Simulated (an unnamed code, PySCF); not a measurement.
## Bulk modulus of grey tin (α-Sn): levels of theory against measurement

Reference value: 42.8 GPa (measured, 0 K value with the zero-point phonon effect removed; as tabulated in Mejia-Rodriguez and Trickey (2018), arXiv:1807.09216).

What do LDA, PBE, PBE+SOC, PBE-D3(BJ), PBEsol-D3(BJ), rVV10, r²SCAN+SOC, HSE06, PBE0, r²SCAN0, Hartree–Fock, MP2 give, and how far is each from the reference?


| level (code) | value (GPa) | cell (Å³/atom) | error (%) |
|---|---|---|---|
| LDA (unnamed code) | 44.3 | 33.89 | +3.5 |
| PBE (unnamed code) | 35.1 | 36.85 | -18.0 |
| PBE+SOC (unnamed code) | 35.5 | 36.85 | -17.1 |
| PBE-D3(BJ) (unnamed code) | 38.7 | 35.47 | -9.6 |
| PBEsol-D3(BJ) (unnamed code) | 45.4 | 33.83 | +6.1 |
| rVV10 (unnamed code) | 35.2 | 37.36 | -17.8 |
| r²SCAN+SOC (unnamed code) | 42.4 | 35.36 | -0.9 |
| HSE06 (unnamed code) | 43.7 | 35.22 | +2.1 |
| PBE0 (unnamed code) | 43.8 | 35.04 | +2.3 |
| r²SCAN0 (unnamed code) | 48.4 | 34.38 | +13.1 |
| Hartree–Fock (unnamed code) | 51.4 | 36.02 | +20 |
| MP2 (PySCF) | 47.4 ± 1 | 33.45 | +10.7 |

Once the reference is moved by up to 5.0 % (a margin picked here for doubts on the reference and the settings) and values within 1.7 % count as equal, the nearest can be r²SCAN+SOC (-0.9 %), HSE06 (+2.1 %), PBE0 (+2.3 %), LDA (+3.5 %), PBEsol-D3(BJ) (+6.1 %) or PBE-D3(BJ) (-9.6 %). By the same margin the farthest can be Hartree–Fock (+20 %), PBE (-18.0 %), rVV10 (-17.8 %) or PBE+SOC (-17.1 %).

A ± on a computed value is a rough bar: the spread of its extrapolation, a floor set from checks against published values, or a statistical error. Each level is taken at its own relaxed cell. Cutoffs and k meshes differ between the levels. The unnamed code's density-functional and Hartree–Fock values are scalar-relativistic unless marked +SOC, with PAW data made under PBE.

Differences are worked out from the printed values.

The unnamed code is a first-principles code.
